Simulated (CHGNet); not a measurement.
# Zinc-blende AlP

The numbers are results of the machine-learned potential CHGNet-r²SCAN (trained on r²SCAN data), not measurements.

Cell (relaxed at this level):

```xyz
2
Lattice="0.0000 2.7362 2.7362 2.7362 0.0000 2.7362 2.7362 2.7362 0.0000" Properties=species:S:1:pos:R:3 pbc="T T T"
Al     0.0000     0.0000     0.0000
P      4.1043     4.1043     4.1043
```

```json
{
 "equilibrium_lattice_constant_a": "5.472 Å",
 "volume_per_atom": "20.49 Å³/atom"
}
```

Measured, for comparison: lattice constant a 5.451 Å, equilibrium volume per atom 20.25 Å³/atom (static lattice: zero-point anharmonic expansion removed; as tabulated in Mejia-Rodriguez and Trickey (2018), arXiv:1807.09216). Computed (rounded) less measured: lattice constant a +0.4 %, equilibrium volume per atom +1.2 %.

A machine-learned potential is trained on density-functional data: it inherits that level's misses and adds fitting errors of its own.
